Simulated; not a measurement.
**Data sheet: CeRh3 (DFT)**

CeRh3:
```
CELL_PARAMETERS angstrom
      4.03132     0.00000     0.00000
      0.00000     4.03132     0.00000
      0.00000     0.00000     4.03132
ATOMIC_POSITIONS crystal
  Ce 0.00000 0.00000 0.00000
  Rh 0.50000 0.00000 0.50000
  Rh 0.00000 0.50000 0.50000
  Rh 0.50000 0.50000 0.00000
```

Space group Pm-3m (No. 221), Cu3Au type; conventional cell a = b = c = 4.0313 Å, α = β = γ = 90.00°.

Method: r²SCAN in a plane-wave PAW code. The cell and atoms are relaxed at this level. Other levels are named where they apply.

**Cell and energy**

```yaml
volume_per_atom: 16.38 Å³
density: 11.38 g/cm³
Formation energy from the elements (no fitted shifts): -0.66 eV/atom
```

**Electronic structure**

```yaml
electronic_character: metallic (no gap)
Density of states at the Fermi level: 0.80 states/eV per atom (mean over ±0.08 eV)
```

Measured values beside these (the calculation is for a static lattice, so differences also hold thermal and zero-point effects unless the basis says static lattice):

| quantity | measured | r²SCAN | basis and source |
|---|---|---|---|
| ΔH_f (eV/atom) | -0.57 | -0.66 | room temperature; 298 K; as given in Amanda Wang, Ryan Kingsbury, Matthew McDermott et al., Scientific Reports (2021), doi:10.1038/s41598-021-94550-5 |

The first step of the workflow began from a Materials Project structure, measured or hypothetical; the Crystallography Open Database files this formula in space group No. 221, but the cells were not matched. Its standing as an ambient phase is unchecked. The r²SCAN relaxation kept the symmetry of its start; its stability against distortions is not shown here. The run is not spin-polarised. The 4f shell is in the valence. No Hubbard U is applied. The references for the formation energy are fcc Ce and fcc Rh, both run without spin polarisation. This Ce is the collapsed, α-like state (25.3 Å³ per atom), whereas the room-temperature standard phase is γ-Ce, which has local 4f moments, so the difference from the measured value also holds this change of reference. Scalar-relativistic: spin–orbit coupling is off unless named, which matters more the heavier the elements.

Potentials: the later of the program's two PAW sets.
